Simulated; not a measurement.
SnS:
```xyz
8
Lattice="8.0121 0.0000 0.0000 0.0000 3.9668 0.0000 0.0000 0.0000 5.8527" Properties=species:S:1:pos:R:3 pbc="T T T"
Sn     4.8802     0.9917     4.0304
Sn     0.8742     0.9917     4.7487
Sn     3.1318     2.9751     1.8223
Sn     7.1378     2.9751     1.1040
S      5.3481     0.9917     0.7715
S      1.3421     0.9917     2.1549
S      2.6640     2.9751     5.0812
S      6.6700     2.9751     3.6978
```

Relaxed with PBEsol. Special points in fractions of this cell's reciprocal vectors: Γ (0.000, 0.000, 0.000); X (0.500, 0.000, 0.000); S (0.500, 0.500, 0.000); Y (0.000, 0.500, 0.000); Z (0.000, 0.000, 0.500); U (0.500, 0.000, 0.500); R (0.500, 0.500, 0.500); T (0.000, 0.500, 0.500).

**Question.** List the band energies nearest the Fermi level at these points for the unnamed program at the PBEsol with spin–orbit coupling level (PAW).

**Answer.** In eV from the Fermi level; about four levels below and three above (degenerate sets whole), none deeper than 8.9 eV; points with the same levels are listed once.

```csv
k,below,above
Γ,-1.03 -1.03 -0.18 -0.18,0.89 0.89 1.33 1.33
X,-1.06 -1.06 -1.06 -1.06,1.91 1.91 1.91 1.91
S,-2.14 -2.14 -2.14 -2.14,1.99 1.99 1.99 1.99
Y,-1.16 -1.16 -1.16 -1.16,0.60 0.60 0.60 0.60
Z,-0.42 -0.42 -0.42 -0.42,0.82 0.82 0.82 0.82
U,-1.36 -1.36 -1.36 -1.36,1.34 1.34 1.34 1.34
R,-1.75 -1.75 -1.75 -1.75,1.36 1.36 1.36 1.36
T,-0.13 -0.13 -0.13 -0.13,1.26 1.26 1.26 1.26
```

Space group Pnma. The cell was relaxed with PBEsol under the symmetry of its start; of distortions, only those at the zone centre were tested. The volume moved by 38 % from the start of the relaxation. The measured gap is 1.08 eV (compiled measured gap; kind and temperature not stated; temperature not stated; as given in Manish Kothakonda, Aaron D. Kaplan, Eric B. Isaacs et al., ACS Materials Au (2022), arXiv:2208.02841), which this level misses. The Fermi level of a semimetal is unsure by some 0.05 eV on such meshes.

Potentials: the later of the program's two PAW sets.
